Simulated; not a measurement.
**H₂ClO (doublet): r2SCAN, PBE0, B3LYP over a scan of the distance O1–H3 along a hydrogen transfer, cc-pVDZ**

How well do these functionals follow the top wave-function level for H₂ClO (doublet) over a scan of the distance O1–H3 along a hydrogen transfer?

Computed with an electronic-structure code, Gaussian basis. Level: cc-pVDZ, all electrons in the functionals.

To be run: r2SCAN, PBE0, B3LYP, at 0.892 Å; 0.960 Å; 1.048 Å; 1.137 Å; 1.226 Å; 1.315 Å; 1.403 Å; 1.492 Å; 1.581 Å.

11 further runs of the same task are left out: 3 for a known fault of the program, 1 for a mislabelled method, 7 that didn't finish.

### Step 1. The system

The geometry derives from fragments relaxed apart (PBE0/def2-TZVP) and kept rigid, so it is no stationary point. A hydrogen atom is moved between rigid fragments.

4 atoms, charge 0, spin multiplicity 2.

Atoms are counted from 1 here; the program's logs count them from 0.

Bond lengths: O1–H2 0.960 Å, O1–H3 0.960 Å. Angles: H2–O1–H3 105.1°.

No dispersion term is added. B3LYP takes the VWN-RPA correlation.

The geometry shown and the zero of energy belong to the point 0.960 Å. The yardstick, UCCSDT(Q), and other wave-function levels (R restricted, U unrestricted, valence and pair active spaces) come from earlier runs.

### Step 2. r2SCAN, 0.892 Å

The input, in.yaml:

```yaml
crystal:
  periodic: [false, false, false]
  atoms:
    - {symbol: O, position_ang: [-0.893423, -0.231644, 0.000000]}
    - {symbol: H, position_ang: [-1.142732, 0.694932, 0.000000]}
    - {symbol: H, position_ang: [-0.001423, -0.231644, 0.000000]}
    - {symbol: Cl, position_ang: [2.037577, -0.231644, 0.000000]}
basis:
  gaussian: {orbitals: cc-pVDZ}
magnetization: {spin_polarized: true, initial_magnetization: 1}
hamiltonian: {xc: {name: r2SCAN}}
```

The run is started by

```
> dft run in.yaml --threads 1 --pin off --events-out ev --progress --plain --max-ram 2393MiB
```

Standard output, shortened:

```text
Functional definition: r2SCAN
  name "r2SCAN"
  cite "Furness, Kaplan, Ning, Perdew & Sun, J. Phys. Chem. Lett. 11, 8208 (2020) doi:10.1021/acs.jpclett.0c02405"
  cite "Furness, Kaplan, Ning, Perdew & Sun, J. Phys. Chem. Lett. 11, 9248 (2020) doi:10.1021/acs.jpclett.0c03077"
  parent r2scan
[...]
515 factors; their error is unknown
[...]
mean field -14598.58735231 eV, -536.4881899195 hartree, gradient 4.1e-6 eV, S^2 0.752333; 10 other end points of the search recorded, 0 dependent functions left out
reference -14598.58735789 eV, -536.4881901246 hartree; 14, 13 occupied and 28, 29 virtual orbitals, 515 factors
Total energy: -14598.58735789 eV, -536.4881901246 hartree
```

It took 16 s on 1 thread of Arm Neoverse V2, shared host.

From the report: ⟨S²⟩ of the determinant 0.752 (pure doublet: 0.75).

### Step 3. r2SCAN, 0.960 Å

The input, in.yaml:

```yaml
crystal:
  periodic: [false, false, false]
  atoms:
    - {symbol: O, position_ang: [-0.910305, -0.231644, 0.000000]}
    - {symbol: H, position_ang: [-1.159614, 0.694932, 0.000000]}
    - {symbol: H, position_ang: [0.049224, -0.231644, 0.000000]}
    - {symbol: Cl, position_ang: [2.020695, -0.231644, 0.000000]}
basis:
  gaussian: {orbitals: cc-pVDZ}
magnetization: {spin_polarized: true, initial_magnetization: 1}
hamiltonian: {xc: {name: r2SCAN}}
```

The command is unchanged.

Standard output, shortened:

```text
Functional definition: r2SCAN
  name "r2SCAN"
  cite "Furness, Kaplan, Ning, Perdew & Sun, J. Phys. Chem. Lett. 11, 8208 (2020) doi:10.1021/acs.jpclett.0c02405"
  cite "Furness, Kaplan, Ning, Perdew & Sun, J. Phys. Chem. Lett. 11, 9248 (2020) doi:10.1021/acs.jpclett.0c03077"
  parent r2scan
[...]
515 factors; their error is unknown
[...]
mean field -14598.79277162 eV, -536.4957389400 hartree, gradient 1.9e-6 eV, S^2 0.752234; 11 other end points of the search recorded, 0 dependent functions left out
reference -14598.79277718 eV, -536.4957391443 hartree; 14, 13 occupied and 28, 29 virtual orbitals, 515 factors
Total energy: -14598.79277718 eV, -536.4957391443 hartree
```

Run time: 12 s. Hardware: 1 thread of Arm Neoverse V2, shared host.

From the report: ⟨S²⟩ of the determinant 0.752 (pure doublet: 0.75).

### Step 4. r2SCAN, 1.048 Å

The input, in.yaml:

```yaml
crystal:
  periodic: [false, false, false]
  atoms:
    - {symbol: O, position_ang: [-0.932423, -0.231644, 0.000000]}
    - {symbol: H, position_ang: [-1.181732, 0.694932, 0.000000]}
    - {symbol: H, position_ang: [0.115577, -0.231644, 0.000000]}
    - {symbol: Cl, position_ang: [1.998577, -0.231644, 0.000000]}
basis:
  gaussian: {orbitals: cc-pVDZ}
magnetization: {spin_polarized: true, initial_magnetization: 1}
hamiltonian: {xc: {name: r2SCAN}}
output: {forces: true}
```

The command is unchanged.

Standard output:

```text
Functional definition: r2SCAN
  name "r2SCAN"
  cite "Furness, Kaplan, Ning, Perdew & Sun, J. Phys. Chem. Lett. 11, 8208 (2020) doi:10.1021/acs.jpclett.0c02405"
  cite "Furness, Kaplan, Ning, Perdew & Sun, J. Phys. Chem. Lett. 11, 9248 (2020) doi:10.1021/acs.jpclett.0c03077"
  parent r2scan
  parameter k0 = 0.174
  parameter k1 = 0.065
  parameter a1 = 4.9479
  exchange = r2scan_x(k0 = k0, k1 = k1, a1 = a1)
  correlation = r2scan_c
515 factors; their error is unknown
mean field evaluation 1: about -14593.9320 eV, gradient 3.6e1 eV
mean field evaluation 2: about -14570.7529 eV, gradient 7.7e1 eV
mean field evaluation 4: about -14593.0654 eV, gradient 2.7e1 eV
mean field evaluation 8: about -14598.6255 eV, gradient 4.7e0 eV
mean field evaluation 16: about -14598.7444 eV, gradient 9.5e-2 eV
mean field evaluation 32: about -14598.4263 eV, gradient 2.2e-2 eV
mean field evaluation 64: about -14598.5939 eV, gradient 6.5e-6 eV
mean field evaluation 96: about -14598.6928 eV, gradient 2.8e0 eV
mean field -14598.74442007 eV, -536.4939620531 hartree, gradient 7.8e-6 eV, S^2 0.752118; 10 other end points of the search recorded, 0 dependent functions left out
the calculation of the forces begins
reference -14598.74442560 eV, -536.4939622565 hartree; 14, 13 occupied and 28, 29 virtual orbitals, 515 factors
Total energy: -14598.74442560 eV, -536.4939622565 hartree
Atom 0 at    -0.932423    -0.231644     0.000000 Å, force     1.594350    -0.822838    -0.000000 eV/Å
Atom 1 at    -1.181732     0.694932     0.000000 Å, force     0.000483     0.696338     0.000000 eV/Å
Atom 2 at     0.115577    -0.231644     0.000000 Å, force    -1.751709     0.104472    -0.000000 eV/Å
Atom 3 at     1.998577    -0.231644     0.000000 Å, force     0.156876     0.022028    -0.000000 eV/Å
Dipole moment:    -0.226839     0.331947    -0.000000 e Å
```

It took 13 s on 1 thread of Arm Neoverse V2, shared host.

From the report: ⟨S²⟩ of the determinant 0.752 (pure doublet: 0.75).

From 0.960 Å: +4.7 kJ/mol.

### Step 5. r2SCAN, 1.137 Å

The input, in.yaml:

```yaml
crystal:
  periodic: [false, false, false]
  atoms:
    - {symbol: O, position_ang: [-0.954673, -0.231644, 0.000000]}
    - {symbol: H, position_ang: [-1.203982, 0.694932, 0.000000]}
    - {symbol: H, position_ang: [0.182327, -0.231644, 0.000000]}
    - {symbol: Cl, position_ang: [1.976327, -0.231644, 0.000000]}
basis:
  gaussian: {orbitals: cc-pVDZ}
magnetization: {spin_polarized: true, initial_magnetization: 1}
hamiltonian: {xc: {name: r2SCAN}}
output: {forces: true}
```

Same command.

Standard output:

```text
Functional definition: r2SCAN
  name "r2SCAN"
  cite "Furness, Kaplan, Ning, Perdew & Sun, J. Phys. Chem. Lett. 11, 8208 (2020) doi:10.1021/acs.jpclett.0c02405"
  cite "Furness, Kaplan, Ning, Perdew & Sun, J. Phys. Chem. Lett. 11, 9248 (2020) doi:10.1021/acs.jpclett.0c03077"
  parent r2scan
  parameter k0 = 0.174
  parameter k1 = 0.065
  parameter a1 = 4.9479
  exchange = r2scan_x(k0 = k0, k1 = k1, a1 = a1)
  correlation = r2scan_c
515 factors; their error is unknown
mean field evaluation 1: about -14593.1398 eV, gradient 3.6e1 eV
mean field evaluation 2: about -14565.7834 eV, gradient 8.2e1 eV
mean field evaluation 4: about -14593.5838 eV, gradient 2.6e1 eV
mean field evaluation 8: about -14598.5735 eV, gradient 1.6e-1 eV
mean field evaluation 16: about -14598.5420 eV, gradient 1.7e-2 eV
mean field evaluation 32: about -14597.0931 eV, gradient 1.3e1 eV
mean field evaluation 64: about -14598.3972 eV, gradient 1.5e0 eV
mean field evaluation 96: about -14598.5355 eV, gradient 3.8e-1 eV
mean field -14598.54201441 eV, -536.4865237824 hartree, gradient 2.8e-6 eV, S^2 0.752073; 10 other end points of the search recorded, 0 dependent functions left out
the calculation of the forces begins
reference -14598.54201993 eV, -536.4865239854 hartree; 14, 13 occupied and 28, 29 virtual orbitals, 515 factors
Total energy: -14598.54201993 eV, -536.4865239854 hartree
Atom 0 at    -0.954673    -0.231644     0.000000 Å, force     2.686803    -0.960897    -0.000000 eV/Å
Atom 1 at    -1.203982     0.694932     0.000000 Å, force    -0.006229     0.820623     0.000000 eV/Å
Atom 2 at     0.182327    -0.231644     0.000000 Å, force    -2.521356     0.118355    -0.000000 eV/Å
Atom 3 at     1.976327    -0.231644     0.000000 Å, force    -0.159217     0.021920     0.000000 eV/Å
Dipole moment:    -0.294581     0.333460     0.000000 e Å
```

It took 11 s on 1 thread of Arm Neoverse V2, shared host.

From the report: ⟨S²⟩ of the determinant 0.752 (pure doublet: 0.75).

From 0.960 Å: +24.2 kJ/mol.

### Step 6. r2SCAN, 1.226 Å

The input, in.yaml:

```yaml
crystal:
  periodic: [false, false, false]
  atoms:
    - {symbol: O, position_ang: [-0.976923, -0.231644, 0.000000]}
    - {symbol: H, position_ang: [-1.226232, 0.694932, 0.000000]}
    - {symbol: H, position_ang: [0.249077, -0.231644, 0.000000]}
    - {symbol: Cl, position_ang: [1.954077, -0.231644, 0.000000]}
basis:
  gaussian: {orbitals: cc-pVDZ}
magnetization: {spin_polarized: true, initial_magnetization: 1}
hamiltonian: {xc: {name: r2SCAN}}
```

Same command.

Standard output, shortened:

```text
Functional definition: r2SCAN
  name "r2SCAN"
  cite "Furness, Kaplan, Ning, Perdew & Sun, J. Phys. Chem. Lett. 11, 8208 (2020) doi:10.1021/acs.jpclett.0c02405"
  cite "Furness, Kaplan, Ning, Perdew & Sun, J. Phys. Chem. Lett. 11, 9248 (2020) doi:10.1021/acs.jpclett.0c03077"
  parent r2scan
[...]
515 factors; their error is unknown
[...]
mean field -14598.33468541 eV, -536.4789045821 hartree, gradient 2.7e-6 eV, S^2 0.752182; 10 other end points of the search recorded, 0 dependent functions left out
reference -14598.33469093 eV, -536.4789047850 hartree; 14, 13 occupied and 28, 29 virtual orbitals, 515 factors
Total energy: -14598.33469093 eV, -536.4789047850 hartree
```

It took 10 s on 1 thread of Arm Neoverse V2, shared host.

From the report: ⟨S²⟩ of the determinant 0.752 (pure doublet: 0.75).

From 0.960 Å: +44.2 kJ/mol.

### Step 7. r2SCAN, 1.315 Å

The input, in.yaml:

```yaml
crystal:
  periodic: [false, false, false]
  atoms:
    - {symbol: O, position_ang: [-0.999173, -0.231644, 0.000000]}
    - {symbol: H, position_ang: [-1.248482, 0.694932, 0.000000]}
    - {symbol: H, position_ang: [0.315827, -0.231644, 0.000000]}
    - {symbol: Cl, position_ang: [1.931827, -0.231644, 0.000000]}
basis:
  gaussian: {orbitals: cc-pVDZ}
magnetization: {spin_polarized: true, initial_magnetization: 1}
hamiltonian: {xc: {name: r2SCAN}}
output: {forces: true}
```

Same command.

Standard output:

```text
Functional definition: r2SCAN
  name "r2SCAN"
  cite "Furness, Kaplan, Ning, Perdew & Sun, J. Phys. Chem. Lett. 11, 8208 (2020) doi:10.1021/acs.jpclett.0c02405"
  cite "Furness, Kaplan, Ning, Perdew & Sun, J. Phys. Chem. Lett. 11, 9248 (2020) doi:10.1021/acs.jpclett.0c03077"
  parent r2scan
  parameter k0 = 0.174
  parameter k1 = 0.065
  parameter a1 = 4.9479
  exchange = r2scan_x(k0 = k0, k1 = k1, a1 = a1)
  correlation = r2scan_c
515 factors; their error is unknown
mean field evaluation 1: about -14590.7560 eV, gradient 4.0e1 eV
mean field evaluation 2: about -14549.7993 eV, gradient 9.5e1 eV
mean field evaluation 4: about -14594.8104 eV, gradient 2.2e1 eV
mean field evaluation 8: about -14598.1872 eV, gradient 3.2e0 eV
mean field evaluation 16: about -14598.2127 eV, gradient 4.4e-2 eV
mean field evaluation 32: about -14597.1786 eV, gradient 1.0e1 eV
mean field evaluation 64: about -14598.0843 eV, gradient 1.1e0 eV
mean field evaluation 96: about -14598.0287 eV, gradient 3.6e0 eV
mean field -14598.21270158 eV, -536.4744217591 hartree, gradient 4.3e-6 eV, S^2 0.752513; 10 other end points of the search recorded, 0 dependent functions left out
the calculation of the forces begins
reference -14598.21270709 eV, -536.4744219617 hartree; 14, 13 occupied and 28, 29 virtual orbitals, 515 factors
Total energy: -14598.21270709 eV, -536.4744219617 hartree
Atom 0 at    -0.999173    -0.231644     0.000000 Å, force     1.995873    -1.106637    -0.000000 eV/Å
Atom 1 at    -1.248482     0.694932     0.000000 Å, force    -0.137790     1.041880     0.000000 eV/Å
Atom 2 at     0.315827    -0.231644     0.000000 Å, force    -0.706418     0.035722     0.000000 eV/Å
Atom 3 at     1.931827    -0.231644     0.000000 Å, force    -1.151665     0.029035     0.000000 eV/Å
Dipole moment:    -0.478678     0.339947     0.000000 e Å
```

Wall time 11 s (1 thread of Arm Neoverse V2, shared host).

From the report: ⟨S²⟩ of the determinant 0.753 (pure doublet: 0.75).

From 0.960 Å: +56.0 kJ/mol.

### Step 8. r2SCAN, 1.403 Å

The input, in.yaml:

```yaml
crystal:
  periodic: [false, false, false]
  atoms:
    - {symbol: O, position_ang: [-1.021173, -0.231644, 0.000000]}
    - {symbol: H, position_ang: [-1.270482, 0.694932, 0.000000]}
    - {symbol: H, position_ang: [0.381827, -0.231644, 0.000000]}
    - {symbol: Cl, position_ang: [1.909827, -0.231644, 0.000000]}
basis:
  gaussian: {orbitals: cc-pVDZ}
magnetization: {spin_polarized: true, initial_magnetization: 1}
hamiltonian: {xc: {name: r2SCAN}}
output: {forces: true}
```

The command is unchanged.

Standard output:

```text
Functional definition: r2SCAN
  name "r2SCAN"
  cite "Furness, Kaplan, Ning, Perdew & Sun, J. Phys. Chem. Lett. 11, 8208 (2020) doi:10.1021/acs.jpclett.0c02405"
  cite "Furness, Kaplan, Ning, Perdew & Sun, J. Phys. Chem. Lett. 11, 9248 (2020) doi:10.1021/acs.jpclett.0c03077"
  parent r2scan
  parameter k0 = 0.174
  parameter k1 = 0.065
  parameter a1 = 4.9479
  exchange = r2scan_x(k0 = k0, k1 = k1, a1 = a1)
  correlation = r2scan_c
515 factors; their error is unknown
mean field evaluation 1: about -14589.4363 eV, gradient 4.1e1 eV
mean field evaluation 2: about -14540.1303 eV, gradient 1.0e2 eV
mean field evaluation 4: about -14598.1115 eV, gradient 5.6e0 eV
mean field evaluation 8: about -14598.2395 eV, gradient 7.4e-1 eV
mean field evaluation 16: about -14598.2088 eV, gradient 2.2e-3 eV
mean field evaluation 32: about -14597.6669 eV, gradient 2.7e0 eV
mean field evaluation 64: about -14598.0872 eV, gradient 9.4e-1 eV
mean field evaluation 96: about -14592.7037 eV, gradient 2.6e1 eV
mean field -14598.20875626 eV, -536.4742767714 hartree, gradient 1.1e-6 eV, S^2 0.752950; 11 other end points of the search recorded, 0 dependent functions left out
the calculation of the forces begins
reference -14598.20876177 eV, -536.4742769736 hartree; 14, 13 occupied and 28, 29 virtual orbitals, 515 factors
Total energy: -14598.20876177 eV, -536.4742769736 hartree
Atom 0 at    -1.021173    -0.231644     0.000000 Å, force     1.150669    -1.143734    -0.000000 eV/Å
Atom 1 at    -1.270482     0.694932     0.000000 Å, force    -0.222213     1.129234    -0.000000 eV/Å
Atom 2 at     0.381827    -0.231644     0.000000 Å, force     0.549960    -0.021682     0.000000 eV/Å
Atom 3 at     1.909827    -0.231644     0.000000 Å, force    -1.478417     0.036182    -0.000000 eV/Å
Dipole moment:    -0.581644     0.344105    -0.000000 e Å
```

It took 10 s on 1 thread of Arm Neoverse V2, shared host.

From the report: ⟨S²⟩ of the determinant 0.753 (pure doublet: 0.75).

From 0.960 Å: +56.3 kJ/mol.

### Step 9. r2SCAN, 1.492 Å

The input, in.yaml:

```yaml
crystal:
  periodic: [false, false, false]
  atoms:
    - {symbol: O, position_ang: [-1.043423, -0.231644, 0.000000]}
    - {symbol: H, position_ang: [-1.292732, 0.694932, 0.000000]}
    - {symbol: H, position_ang: [0.448577, -0.231644, 0.000000]}
    - {symbol: Cl, position_ang: [1.887577, -0.231644, 0.000000]}
basis:
  gaussian: {orbitals: cc-pVDZ}
magnetization: {spin_polarized: true, initial_magnetization: 1}
hamiltonian: {xc: {name: r2SCAN}}
output: {forces: true}
```

Launched as before.

Standard output:

```text
Functional definition: r2SCAN
  name "r2SCAN"
  cite "Furness, Kaplan, Ning, Perdew & Sun, J. Phys. Chem. Lett. 11, 8208 (2020) doi:10.1021/acs.jpclett.0c02405"
  cite "Furness, Kaplan, Ning, Perdew & Sun, J. Phys. Chem. Lett. 11, 9248 (2020) doi:10.1021/acs.jpclett.0c03077"
  parent r2scan
  parameter k0 = 0.174
  parameter k1 = 0.065
  parameter a1 = 4.9479
  exchange = r2scan_x(k0 = k0, k1 = k1, a1 = a1)
  correlation = r2scan_c
515 factors; their error is unknown
mean field evaluation 1: about -14588.1610 eV, gradient 4.3e1 eV
mean field evaluation 2: about -14530.4728 eV, gradient 1.0e2 eV
mean field evaluation 4: about -14597.8222 eV, gradient 1.0e1 eV
mean field evaluation 8: about -14598.3213 eV, gradient 3.8e-1 eV
mean field evaluation 16: about -14598.2880 eV, gradient 9.7e-4 eV
mean field evaluation 32: about -14597.5262 eV, gradient 3.1e0 eV
mean field evaluation 64: about -14598.2591 eV, gradient 2.7e-1 eV
mean field -14598.28804826 eV, -536.4771906984 hartree, gradient 6.8e-6 eV, S^2 0.753196; 8 other end points of the search recorded, 0 dependent functions left out
the calculation of the forces begins
reference -14598.28805375 eV, -536.4771909002 hartree; 14, 13 occupied and 28, 29 virtual orbitals, 515 factors
Total energy: -14598.28805375 eV, -536.4771909002 hartree
Atom 0 at    -1.043423    -0.231644     0.000000 Å, force     0.471581    -1.171877    -0.000000 eV/Å
Atom 1 at    -1.292732     0.694932     0.000000 Å, force    -0.288100     1.191901    -0.000000 eV/Å
Atom 2 at     0.448577    -0.231644     0.000000 Å, force     1.056636    -0.061777     0.000000 eV/Å
Atom 3 at     1.887577    -0.231644     0.000000 Å, force    -1.240117     0.041753    -0.000000 eV/Å
Dipole moment:    -0.648003     0.346629    -0.000000 e Å
```

Run time: 8 s. Hardware: 1 thread of Arm Neoverse V2, shared host.

From the report: ⟨S²⟩ of the determinant 0.753 (pure doublet: 0.75).

From 0.960 Å: +48.7 kJ/mol.

### Step 10. r2SCAN, 1.581 Å

The input, in.yaml:

```yaml
crystal:
  periodic: [false, false, false]
  atoms:
    - {symbol: O, position_ang: [-1.065673, -0.231644, 0.000000]}
    - {symbol: H, position_ang: [-1.314982, 0.694932, 0.000000]}
    - {symbol: H, position_ang: [0.515327, -0.231644, 0.000000]}
    - {symbol: Cl, position_ang: [1.865327, -0.231644, 0.000000]}
basis:
  gaussian: {orbitals: cc-pVDZ}
magnetization: {spin_polarized: true, initial_magnetization: 1}
hamiltonian: {xc: {name: r2SCAN}}
```

Same command.

Standard output, shortened:

```text
Functional definition: r2SCAN
  name "r2SCAN"
  cite "Furness, Kaplan, Ning, Perdew & Sun, J. Phys. Chem. Lett. 11, 8208 (2020) doi:10.1021/acs.jpclett.0c02405"
  cite "Furness, Kaplan, Ning, Perdew & Sun, J. Phys. Chem. Lett. 11, 9248 (2020) doi:10.1021/acs.jpclett.0c03077"
  parent r2scan
[...]
515 factors; their error is unknown
[...]
mean field -14598.36105788 eV, -536.4798737527 hartree, gradient 1.2e-6 eV, S^2 0.753159; 6 other end points of the search recorded, 0 dependent functions left out
reference -14598.36106337 eV, -536.4798739543 hartree; 14, 13 occupied and 28, 29 virtual orbitals, 515 factors
Total energy: -14598.36106337 eV, -536.4798739543 hartree
```

It took 7.5 s on 1 thread of Arm Neoverse V2, shared host.

From the report: ⟨S²⟩ of the determinant 0.753 (pure doublet: 0.75).

From 0.960 Å: +41.7 kJ/mol.

### Step 11. PBE0, 0.892 Å

The input, in.yaml:

```yaml
crystal:
  periodic: [false, false, false]
  atoms:
    - {symbol: O, position_ang: [-0.893423, -0.231644, 0.000000]}
    - {symbol: H, position_ang: [-1.142732, 0.694932, 0.000000]}
    - {symbol: H, position_ang: [-0.001423, -0.231644, 0.000000]}
    - {symbol: Cl, position_ang: [2.037577, -0.231644, 0.000000]}
basis:
  gaussian: {orbitals: cc-pVDZ}
magnetization: {spin_polarized: true, initial_magnetization: 1}
hamiltonian: {xc: {name: PBE0}}
output: {orbitals: {seedname: orbitals}}
```

Launched as before.

Standard output, shortened:

```text
Functional definition: PBE0
  name "PBE0"
  cite "Adamo & Barone, J. Chem. Phys. 110, 6158 (1999) doi:10.1063/1.478522"
  cite "Perdew, Burke & Ernzerhof, Phys. Rev. Lett. 77, 3865 (1996) doi:10.1103/PhysRevLett.77.3865"
  parent pbe
[...]
409 factors; integrals over basis functions are off by at most 1.6e-3 eV
[...]
mean field -14594.06253797 eV, -536.3219060594 hartree, gradient 9.9e-6 eV, S^2 0.752328; 2 other end points of the search recorded, 0 dependent functions left out
reference -14594.06255300 eV, -536.3219066117 hartree; 14, 13 occupied and 28, 29 virtual orbitals, 409 factors
Total energy: -14594.06255300 eV, -536.3219066117 hartree
```

Wall time 1.9 s (1 thread of Arm Neoverse V2, shared host).

From the report: ⟨S²⟩ of the determinant 0.752 (pure doublet: 0.75).

### Step 12. PBE0, 0.960 Å

The input, in.yaml:

```yaml
crystal:
  periodic: [false, false, false]
  atoms:
    - {symbol: O, position_ang: [-0.910305, -0.231644, 0.000000]}
    - {symbol: H, position_ang: [-1.159614, 0.694932, 0.000000]}
    - {symbol: H, position_ang: [0.049224, -0.231644, 0.000000]}
    - {symbol: Cl, position_ang: [2.020695, -0.231644, 0.000000]}
basis:
  gaussian: {orbitals: cc-pVDZ}
magnetization: {spin_polarized: true, initial_magnetization: 1}
hamiltonian: {xc: {name: PBE0}}
output: {orbitals: {seedname: orbitals}}
```

Same command.

Standard output, shortened:

```text
Functional definition: PBE0
  name "PBE0"
  cite "Adamo & Barone, J. Chem. Phys. 110, 6158 (1999) doi:10.1063/1.478522"
  cite "Perdew, Burke & Ernzerhof, Phys. Rev. Lett. 77, 3865 (1996) doi:10.1103/PhysRevLett.77.3865"
  parent pbe
[...]
410 factors; integrals over basis functions are off by at most 1.4e-3 eV
[...]
mean field -14594.22651596 eV, -536.3279321394 hartree, gradient 7.1e-6 eV, S^2 0.752342; 2 other end points of the search recorded, 0 dependent functions left out
reference -14594.22653096 eV, -536.3279326907 hartree; 14, 13 occupied and 28, 29 virtual orbitals, 410 factors
Total energy: -14594.22653096 eV, -536.3279326907 hartree
```

Run time: 1.9 s. Hardware: 1 thread of Arm Neoverse V2, shared host.

From the report: ⟨S²⟩ of the determinant 0.752 (pure doublet: 0.75).

(Continued in part 2 of 3.)
